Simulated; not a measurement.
**CdTe, first-principles data**

CdTe:
```yaml
crystal:
  lattice:
    - [0.00000, 3.28204, 3.28204]
    - [3.28204, 0.00000, 3.28204]
    - [3.28204, 3.28204, 0.00000]
  atoms:
    - { symbol: Cd, position: [0.00000, 0.00000, 0.00000] }
    - { symbol: Te, position: [0.75000, 0.75000, 0.75000] }
```

Space group F-43m (No. 216), zinc blende; conventional cell a = 6.5641 Å, b = 6.5641 Å, c = 6.5641 Å, α = 90.00°, β = 90.00°, γ = 90.00°.

Method: the unnamed program at the HSE06 level (PAW). Geometry: relaxed at this level of theory. Other levels are named where they apply.

**Cell and energy**

```
Quantity              Value
---------------  ----------
Volume per atom    35.35 Å³
Density          5.64 g/cm³
```

**Electronic structure**

```
Property                                                                              Result
----------------------------  --------------------------------------------------------------
Band gap                                                                    1.50 eV (direct)
Valence-band maximum                                                                    at Γ
Conduction-band minimum                                                                 at Γ
Gap with spin–orbit coupling  1.20 eV (at the special points and the edges found without it)
```

**Mechanics**

```
Property                               Value
----------------------------------  --------
Bulk modulus (Birch–Murnaghan fit)  39.6 GPa
Pressure derivative B′                   4.6
```

**Charges**

```
Quantity                     Result
-------------  --------------------
Bader charges  Cd +0.63, Te -0.63 e
```

Measured values beside these (the calculation is for a static lattice, so differences also hold thermal and zero-point effects unless the basis says static lattice):

| quantity | measured | HSE06 | basis and source |
|---|---|---|---|
| gap (eV) | 1.63 | 1.50 (1.20 with spin–orbit coupling) | direct; static lattice; as given in Anna Miglio, Véronique Brousseau-Couture, Emile Godbout et al., npj Computational Materials (2020), arXiv:2011.12765 |
| a (Å) | 6.480 | 6.564 | room temperature; as given in M J Lucero, T M Henderson, G E Scuseria, Journal of Physics Condensed Matter (2012), arXiv:1111.4515 |
| B₀ (GPa) | 43.7 | 39.6 | room temperature; as given in arXiv:2303.01780 |

The HSE06 relaxation kept the symmetry of its start. The hybrid was solved on a coarse mesh, the path and, where they were found, the r²SCAN edge points; its band edges are the extreme levels among these. Spin–orbit coupling is left out wherever it is not named.

Potentials: the earlier of the program's two PAW sets. The files were generated under PBE; for other functionals the program regenerates the frozen cores, and for LDA and PBEsol the local potential too.
